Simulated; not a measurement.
## Mo, first-principles data

Mo:
```
Mo
1.0
   -1.56512     1.56512     1.56512
    1.56512    -1.56512     1.56512
    1.56512     1.56512    -1.56512
Mo
1
Cartesian
  0.00000   0.00000   0.00000
```

Space group Im-3m (No. 229), bcc (W type); conventional cell a = 3.1302 Å, b = 3.1302 Å, c = 3.1302 Å, α = 90.00°, β = 90.00°, γ = 90.00°.

Method: PBE+D3(BJ) in a plane-wave PAW code. The cell and atoms are relaxed at this level. Other levels are named where they apply.

Cell and energy:

```json
{
 "volume_per_atom": "15.34 Å³",
 "density": "10.39 g/cm³"
}
```

Electronic structure:

```json
{
 "electronic_character": "metallic (no gap)",
 "Density of states at the Fermi level": "0.60 states/eV per atom (mean over ±0.08 eV)"
}
```

Measured values beside these (the calculation is for a static lattice, so differences also hold thermal and zero-point effects unless the basis says static lattice):

| quantity | measured | PBE+D3(BJ) | basis and source |
|---|---|---|---|
| a (Å) | 3.141 | 3.130 | static lattice; 0 K; static lattice: zero-point anharmonic expansion removed; as given in Daniel Mejia-Rodriguez, S. B. Trickey, Physical review. B. (2018), arXiv:1807.09216 |

The PBE+D3(BJ) relaxation kept the symmetry of its start. No spin polarisation was allowed. The pairwise dispersion correction was not fitted to metals. Spin–orbit coupling is left out wherever it is not named.

Potentials: the later of the program's two PAW sets.
